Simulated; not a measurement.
# SiH (doublet): PBE, BLYP, r2SCAN, B97M-V, PBE0, B3LYP, wB97M-V, B2PLYP over vertical spin and charge gaps, def2-QZVPP, part 2 of 3

Gaussian basis; def2-QZVPP, all electrons in the functionals, frozen cores in the correlation of double hybrids and RPA. The steps go on from the part before.

### 14 B97M-V, charge 0, doublet

The input, in.yaml:

```yaml
crystal:
  periodic: [false, false, false]
  atoms:
    - {symbol: Si, position_ang: [0.000000, 0.000000, 0.000000]}
    - {symbol: H, position_ang: [0.000000, 0.000000, 1.531705]}
basis:
  gaussian: {orbitals: "def2-QZVPP.json"}
magnetization: {spin_polarized: true, initial_magnetization: 1}
hamiltonian: {xc: {name: B97M-V}}
```

The run is started by

```bash
$ dft run in.yaml --threads 2 --pin off --events-out ev --progress --plain --max-ram 24576MiB --backend cuda --devices 0, --max-vram 18GiB
```

Log (excerpt; [...] marks lines left out):

```text
Functional definition: B97M-V
  name "B97M-V"
  cite "Mardirossian & Head-Gordon, J. Chem. Phys. 142, 074111 (2015) doi:10.1063/1.4907719"
  cite "Becke, J. Chem. Phys. 107, 8554 (1997) doi:10.1063/1.475007"
  cite "Vydrov & Van Voorhis, J. Chem. Phys. 133, 244103 (2010) doi:10.1063/1.3521275"
  # Of w^i u^j: cxij and so on, Table III.
[...]
  gx(w, u) = cx00 + cx01*u + cx02*u^2 + (cx10 + cx11*u)*w
[...]
  gos(w, u) = cos00 + cos01*u + cos03*u^3 + cos10*w + cos32*w^3*u^2
[...]
      + integral(e_c_pw_mod_opposite_spin*gos(b97_w_opposite, b97_u_opposite)) + vv10(b, c)
419 factors; their error is unknown
[...]
mean field -7889.20897317 eV, -289.9230822660 hartree, gradient 2.8e-5 eV, S^2 0.754816; 4 other end points of the search recorded, 0 dependent functions left out
reference -7889.20902236 eV, -289.9230840739 hartree; 8, 7 occupied and 92, 93 virtual orbitals, 419 factors
Total energy: -7889.20902236 eV, -289.9230840739 hartree
```

It took 9 s on 1 × H100 (card shared with other runs) with 2 threads of AMD EPYC 7R13, shared host; peak host memory 0.79 GiB.

From the report: ⟨S²⟩ of the determinant 0.755 (pure doublet: 0.75).

### 15 B97M-V, charge 0, quartet

Changes to in.yaml since step 14:

```diff
@@ -7,3 +7,3 @@
   gaussian: {orbitals: "def2-QZVPP.json"}
-magnetization: {spin_polarized: true, initial_magnetization: 1}
+magnetization: {spin_polarized: true, initial_magnetization: 3}
 hamiltonian: {xc: {name: B97M-V}}
```

Launched as before.

Log (excerpt; [...] marks lines left out):

```text
Functional definition: B97M-V
  name "B97M-V"
  cite "Mardirossian & Head-Gordon, J. Chem. Phys. 142, 074111 (2015) doi:10.1063/1.4907719"
  cite "Becke, J. Chem. Phys. 107, 8554 (1997) doi:10.1063/1.475007"
  cite "Vydrov & Van Voorhis, J. Chem. Phys. 133, 244103 (2010) doi:10.1063/1.3521275"
  # Of w^i u^j: cxij and so on, Table III.
[...]
  gx(w, u) = cx00 + cx01*u + cx02*u^2 + (cx10 + cx11*u)*w
[...]
  gos(w, u) = cos00 + cos01*u + cos03*u^3 + cos10*w + cos32*w^3*u^2
[...]
      + integral(e_c_pw_mod_opposite_spin*gos(b97_w_opposite, b97_u_opposite)) + vv10(b, c)
419 factors; their error is unknown
[...]
mean field -7887.43778214 eV, -289.8579921963 hartree, gradient 6.2e-5 eV, S^2 3.752288; 0 other end points of the search recorded, 0 dependent functions left out
reference -7887.43783412 eV, -289.8579941066 hartree; 9, 6 occupied and 91, 94 virtual orbitals, 419 factors
Total energy: -7887.43783412 eV, -289.8579941066 hartree
```

Wall time 5.5 s (1 × H100 (card shared with other runs) with 2 threads of AMD EPYC 7R13, shared host); peak host memory 0.79 GiB.

From the report: ⟨S²⟩ of the determinant 3.752 (pure quartet: 3.75).

From charge 0, doublet: +170.9 kJ/mol.

### 16 B97M-V, charge 1, singlet

Changes to in.yaml since step 15:

```diff
@@ -7,3 +7,4 @@
   gaussian: {orbitals: "def2-QZVPP.json"}
-magnetization: {spin_polarized: true, initial_magnetization: 3}
+total_charge: 1
+magnetization: {spin_polarized: true, initial_magnetization: 0}
 hamiltonian: {xc: {name: B97M-V}}
```

Launched as before.

Log (excerpt; [...] marks lines left out):

```text
Functional definition: B97M-V
  name "B97M-V"
  cite "Mardirossian & Head-Gordon, J. Chem. Phys. 142, 074111 (2015) doi:10.1063/1.4907719"
  cite "Becke, J. Chem. Phys. 107, 8554 (1997) doi:10.1063/1.475007"
  cite "Vydrov & Van Voorhis, J. Chem. Phys. 133, 244103 (2010) doi:10.1063/1.3521275"
  # Of w^i u^j: cxij and so on, Table III.
[...]
  gx(w, u) = cx00 + cx01*u + cx02*u^2 + (cx10 + cx11*u)*w
[...]
  gos(w, u) = cos00 + cos01*u + cos03*u^3 + cos10*w + cos32*w^3*u^2
[...]
      + integral(e_c_pw_mod_opposite_spin*gos(b97_w_opposite, b97_u_opposite)) + vv10(b, c)
419 factors; their error is unknown
[...]
mean field -7881.20906624 eV, -289.6290911089 hartree, gradient 3.6e-5 eV, S^2 0.000000; 1 other end points of the search recorded, 0 dependent functions left out
reference -7881.20911398 eV, -289.6290928634 hartree; 7, 7 occupied and 93, 93 virtual orbitals, 419 factors
Total energy: -7881.20911398 eV, -289.6290928634 hartree
```

It took 15 s on 1 × H100 (card shared with other runs) with 2 threads of AMD EPYC 7R13, shared host; peak host memory 0.79 GiB.

From the report: ⟨S²⟩ of the determinant 0.000 (pure singlet: 0.00).

From charge 0, doublet: +771.9 kJ/mol.

### 17 B97M-V, charge 1, triplet

Changes to in.yaml since step 16:

```diff
@@ -8,3 +8,3 @@
 total_charge: 1
-magnetization: {spin_polarized: true, initial_magnetization: 0}
+magnetization: {spin_polarized: true, initial_magnetization: 2}
 hamiltonian: {xc: {name: B97M-V}}
```

Launched as before.

Log (excerpt; [...] marks lines left out):

```text
Functional definition: B97M-V
  name "B97M-V"
  cite "Mardirossian & Head-Gordon, J. Chem. Phys. 142, 074111 (2015) doi:10.1063/1.4907719"
  cite "Becke, J. Chem. Phys. 107, 8554 (1997) doi:10.1063/1.475007"
  cite "Vydrov & Van Voorhis, J. Chem. Phys. 133, 244103 (2010) doi:10.1063/1.3521275"
  # Of w^i u^j: cxij and so on, Table III.
[...]
  gx(w, u) = cx00 + cx01*u + cx02*u^2 + (cx10 + cx11*u)*w
[...]
  gos(w, u) = cos00 + cos01*u + cos03*u^3 + cos10*w + cos32*w^3*u^2
[...]
      + integral(e_c_pw_mod_opposite_spin*gos(b97_w_opposite, b97_u_opposite)) + vv10(b, c)
419 factors; their error is unknown
[...]
mean field -7879.00435431 eV, -289.5480694401 hartree, gradient 3.0e-5 eV, S^2 2.003050; 2 other end points of the search recorded, 0 dependent functions left out
reference -7879.00441296 eV, -289.5480715952 hartree; 8, 6 occupied and 92, 94 virtual orbitals, 419 factors
Total energy: -7879.00441296 eV, -289.5480715952 hartree
```

Run time: 12 s. Hardware: 1 × H100 (card shared with other runs) with 2 threads of AMD EPYC 7R13, shared host; peak host memory 0.79 GiB.

From the report: ⟨S²⟩ of the determinant 2.003 (pure triplet: 2.00).

From charge 0, doublet: +984.6 kJ/mol.

### 18 PBE0, charge 0, doublet

The input, in.yaml:

```yaml
crystal:
  periodic: [false, false, false]
  atoms:
    - {symbol: Si, position_ang: [0.000000, 0.000000, 0.000000]}
    - {symbol: H, position_ang: [0.000000, 0.000000, 1.531705]}
basis:
  gaussian: {orbitals: "def2-QZVPP.json"}
magnetization: {spin_polarized: true, initial_magnetization: 1}
hamiltonian: {xc: {name: PBE0}}
output: {orbitals: {seedname: orbitals}}
```

The command is unchanged.

Log (excerpt; [...] marks lines left out):

```text
Functional definition: PBE0
  name "PBE0"
  cite "Adamo & Barone, J. Chem. Phys. 110, 6158 (1999) doi:10.1063/1.478522"
  cite "Perdew, Burke & Ernzerhof, Phys. Rev. Lett. 77, 3865 (1996) doi:10.1103/PhysRevLett.77.3865"
  parent pbe
[...]
439 factors; their error is unknown
[...]
mean field -7887.86733555 eV, -289.8737779931 hartree, gradient 4.9e-5 eV, S^2 0.757651; 1 other end points of the search recorded, 0 dependent functions left out
reference -7887.86736131 eV, -289.8737789398 hartree; 8, 7 occupied and 92, 93 virtual orbitals, 439 factors
Total energy: -7887.86736131 eV, -289.8737789398 hartree
```

Wall time 7.5 s (1 × H100 (card shared with other runs) with 2 threads of AMD EPYC 7R13, shared host); peak host memory 0.77 GiB.

From the report: ⟨S²⟩ of the determinant 0.758 (pure doublet: 0.75).

### 19 PBE0, charge 0, quartet

Changes to in.yaml since step 18:

```diff
@@ -7,3 +7,3 @@
   gaussian: {orbitals: "def2-QZVPP.json"}
-magnetization: {spin_polarized: true, initial_magnetization: 1}
+magnetization: {spin_polarized: true, initial_magnetization: 3}
 hamiltonian: {xc: {name: PBE0}}
```

Same command.

Log (excerpt; [...] marks lines left out):

```text
Functional definition: PBE0
  name "PBE0"
  cite "Adamo & Barone, J. Chem. Phys. 110, 6158 (1999) doi:10.1063/1.478522"
  cite "Perdew, Burke & Ernzerhof, Phys. Rev. Lett. 77, 3865 (1996) doi:10.1103/PhysRevLett.77.3865"
  parent pbe
[...]
439 factors; their error is unknown
[...]
mean field -7886.29013287 eV, -289.8158168635 hartree, gradient 3.0e-5 eV, S^2 3.751477; 0 other end points of the search recorded, 0 dependent functions left out
reference -7886.29016117 eV, -289.8158179036 hartree; 9, 6 occupied and 91, 94 virtual orbitals, 439 factors
Total energy: -7886.29016117 eV, -289.8158179036 hartree
```

It took 6 s on 1 × H100 (card shared with other runs) with 2 threads of AMD EPYC 7R13, shared host; peak host memory 0.76 GiB.

From the report: ⟨S²⟩ of the determinant 3.751 (pure quartet: 3.75).

From charge 0, doublet: +152.2 kJ/mol.

### 20 PBE0, charge 1, singlet

Changes to in.yaml since step 19:

```diff
@@ -7,3 +7,4 @@
   gaussian: {orbitals: "def2-QZVPP.json"}
-magnetization: {spin_polarized: true, initial_magnetization: 3}
+total_charge: 1
+magnetization: {spin_polarized: true, initial_magnetization: 0}
 hamiltonian: {xc: {name: PBE0}}
```

The command is unchanged.

Log (excerpt; [...] marks lines left out):

```text
Functional definition: PBE0
  name "PBE0"
  cite "Adamo & Barone, J. Chem. Phys. 110, 6158 (1999) doi:10.1063/1.478522"
  cite "Perdew, Burke & Ernzerhof, Phys. Rev. Lett. 77, 3865 (1996) doi:10.1103/PhysRevLett.77.3865"
  parent pbe
[...]
439 factors; their error is unknown
[...]
mean field -7879.79262278 eV, -289.5770377719 hartree, gradient 1.6e-5 eV, S^2 0.000000; 1 other end points of the search recorded, 0 dependent functions left out
reference -7879.79264783 eV, -289.5770386926 hartree; 7, 7 occupied and 93, 93 virtual orbitals, 439 factors
Total energy: -7879.79264783 eV, -289.5770386926 hartree
```

It took 6.5 s on 1 × H100 (card shared with other runs) with 2 threads of AMD EPYC 7R13, shared host; peak host memory 0.77 GiB.

From the report: ⟨S²⟩ of the determinant 0.000 (pure singlet: 0.00).

From charge 0, doublet: +779.1 kJ/mol.

### 21 PBE0, charge 1, triplet

Changes to in.yaml since step 20:

```diff
@@ -8,3 +8,3 @@
 total_charge: 1
-magnetization: {spin_polarized: true, initial_magnetization: 0}
+magnetization: {spin_polarized: true, initial_magnetization: 2}
 hamiltonian: {xc: {name: PBE0}}
```

Launched as before.

Log (excerpt; [...] marks lines left out):

```text
Functional definition: PBE0
  name "PBE0"
  cite "Adamo & Barone, J. Chem. Phys. 110, 6158 (1999) doi:10.1063/1.478522"
  cite "Perdew, Burke & Ernzerhof, Phys. Rev. Lett. 77, 3865 (1996) doi:10.1103/PhysRevLett.77.3865"
  parent pbe
[...]
439 factors; their error is unknown
[...]
mean field -7877.81522558 eV, -289.5043697652 hartree, gradient 3.0e-5 eV, S^2 2.006162; 0 other end points of the search recorded, 0 dependent functions left out
reference -7877.81525639 eV, -289.5043708973 hartree; 8, 6 occupied and 92, 94 virtual orbitals, 439 factors
Total energy: -7877.81525639 eV, -289.5043708973 hartree
```

It took 10 s on 1 × H100 (card shared with other runs) with 2 threads of AMD EPYC 7R13, shared host; peak host memory 0.76 GiB.

From the report: ⟨S²⟩ of the determinant 2.006 (pure triplet: 2.00).

From charge 0, doublet: +969.9 kJ/mol.

### 22 B3LYP, charge 0, doublet

The input, in.yaml:

```yaml
crystal:
  periodic: [false, false, false]
  atoms:
    - {symbol: Si, position_ang: [0.000000, 0.000000, 0.000000]}
    - {symbol: H, position_ang: [0.000000, 0.000000, 1.531705]}
basis:
  gaussian: {orbitals: "def2-QZVPP.json"}
magnetization: {spin_polarized: true, initial_magnetization: 1}
hamiltonian: {xc: {name: B3LYP}}
```

Launched as before.

Log (excerpt; [...] marks lines left out):

```text
Functional definition: B3LYP
  name "B3LYP"
  cite "Stephens, Devlin, Chabalowski & Frisch, J. Phys. Chem. 98, 11623 (1994) doi:10.1021/j100096a001"
  cite "Becke, Phys. Rev. A 38, 3098 (1988) doi:10.1103/PhysRevA.38.3098"
  cite "Lee, Yang & Parr, Phys. Rev. B 37, 785 (1988) doi:10.1103/PhysRevB.37.785"
  cite "Vosko, Wilk & Nusair, Can. J. Phys. 58, 1200 (1980) doi:10.1139/p80-159"
[...]
434 factors; their error is unknown
[...]
mean field -7891.96004909 eV, -290.0241824413 hartree, gradient 3.6e-5 eV, S^2 0.755201; 3 other end points of the search recorded, 0 dependent functions left out
reference -7891.96022585 eV, -290.0241889373 hartree; 8, 7 occupied and 92, 93 virtual orbitals, 434 factors
Total energy: -7891.96022585 eV, -290.0241889373 hartree
```

Run time: 8 s. Hardware: 1 × H100 (card shared with other runs) with 2 threads of AMD EPYC 7R13, shared host; peak host memory 0.76 GiB.

From the report: ⟨S²⟩ of the determinant 0.755 (pure doublet: 0.75).

### 23 B3LYP, charge 0, quartet

Changes to in.yaml since step 22:

```diff
@@ -7,3 +7,3 @@
   gaussian: {orbitals: "def2-QZVPP.json"}
-magnetization: {spin_polarized: true, initial_magnetization: 1}
+magnetization: {spin_polarized: true, initial_magnetization: 3}
 hamiltonian: {xc: {name: B3LYP}}
```

The command is unchanged.

Log (excerpt; [...] marks lines left out):

```text
Functional definition: B3LYP
  name "B3LYP"
  cite "Stephens, Devlin, Chabalowski & Frisch, J. Phys. Chem. 98, 11623 (1994) doi:10.1021/j100096a001"
  cite "Becke, Phys. Rev. A 38, 3098 (1988) doi:10.1103/PhysRevA.38.3098"
  cite "Lee, Yang & Parr, Phys. Rev. B 37, 785 (1988) doi:10.1103/PhysRevB.37.785"
  cite "Vosko, Wilk & Nusair, Can. J. Phys. 58, 1200 (1980) doi:10.1139/p80-159"
[...]
434 factors; their error is unknown
[...]
mean field -7890.06780453 eV, -289.9546437364 hartree, gradient 2.0e-5 eV, S^2 3.751649; 0 other end points of the search recorded, 0 dependent functions left out
reference -7890.06797992 eV, -289.9546501820 hartree; 9, 6 occupied and 91, 94 virtual orbitals, 434 factors
Total energy: -7890.06797992 eV, -289.9546501820 hartree
```

Run time: 6 s. Hardware: 1 × H100 (card shared with other runs) with 2 threads of AMD EPYC 7R13, shared host; peak host memory 0.77 GiB.

From the report: ⟨S²⟩ of the determinant 3.752 (pure quartet: 3.75).

From charge 0, doublet: +182.6 kJ/mol.

### 24 B3LYP, charge 1, singlet

Changes to in.yaml since step 23:

```diff
@@ -7,3 +7,4 @@
   gaussian: {orbitals: "def2-QZVPP.json"}
-magnetization: {spin_polarized: true, initial_magnetization: 3}
+total_charge: 1
+magnetization: {spin_polarized: true, initial_magnetization: 0}
 hamiltonian: {xc: {name: B3LYP}}
```

The command is unchanged.

Log (excerpt; [...] marks lines left out):

```text
Functional definition: B3LYP
  name "B3LYP"
  cite "Stephens, Devlin, Chabalowski & Frisch, J. Phys. Chem. 98, 11623 (1994) doi:10.1021/j100096a001"
  cite "Becke, Phys. Rev. A 38, 3098 (1988) doi:10.1103/PhysRevA.38.3098"
  cite "Lee, Yang & Parr, Phys. Rev. B 37, 785 (1988) doi:10.1103/PhysRevB.37.785"
  cite "Vosko, Wilk & Nusair, Can. J. Phys. 58, 1200 (1980) doi:10.1139/p80-159"
[...]
434 factors; their error is unknown
[...]
mean field -7883.95526941 eV, -289.7300122141 hartree, gradient 3.8e-5 eV, S^2 0.000000; 1 other end points of the search recorded, 0 dependent functions left out
reference -7883.95545054 eV, -289.7300188704 hartree; 7, 7 occupied and 93, 93 virtual orbitals, 434 factors
Total energy: -7883.95545054 eV, -289.7300188704 hartree
```

Wall time 8.5 s (1 × H100 (card shared with other runs) with 2 threads of AMD EPYC 7R13, shared host); peak host memory 0.77 GiB.

From the report: ⟨S²⟩ of the determinant 0.000 (pure singlet: 0.00).

From charge 0, doublet: +772.3 kJ/mol.

### 25 B3LYP, charge 1, triplet

Changes to in.yaml since step 24:

```diff
@@ -8,3 +8,3 @@
 total_charge: 1
-magnetization: {spin_polarized: true, initial_magnetization: 0}
+magnetization: {spin_polarized: true, initial_magnetization: 2}
 hamiltonian: {xc: {name: B3LYP}}
```

The command is unchanged.

Log (excerpt; [...] marks lines left out):

```text
Functional definition: B3LYP
  name "B3LYP"
  cite "Stephens, Devlin, Chabalowski & Frisch, J. Phys. Chem. 98, 11623 (1994) doi:10.1021/j100096a001"
  cite "Becke, Phys. Rev. A 38, 3098 (1988) doi:10.1103/PhysRevA.38.3098"
  cite "Lee, Yang & Parr, Phys. Rev. B 37, 785 (1988) doi:10.1103/PhysRevB.37.785"
  cite "Vosko, Wilk & Nusair, Can. J. Phys. 58, 1200 (1980) doi:10.1139/p80-159"
[...]
434 factors; their error is unknown
[...]
mean field -7881.76690705 eV, -289.6495913807 hartree, gradient 2.8e-5 eV, S^2 2.005369; 0 other end points of the search recorded, 0 dependent functions left out
reference -7881.76709140 eV, -289.6495981553 hartree; 8, 6 occupied and 92, 94 virtual orbitals, 434 factors
Total energy: -7881.76709140 eV, -289.6495981553 hartree
```

It took 6 s on 1 × H100 (card shared with other runs) with 2 threads of AMD EPYC 7R13, shared host; peak host memory 0.76 GiB.

From the report: ⟨S²⟩ of the determinant 2.005 (pure triplet: 2.00).

From charge 0, doublet: +983.5 kJ/mol.

(Continued in part 3 of 3.)
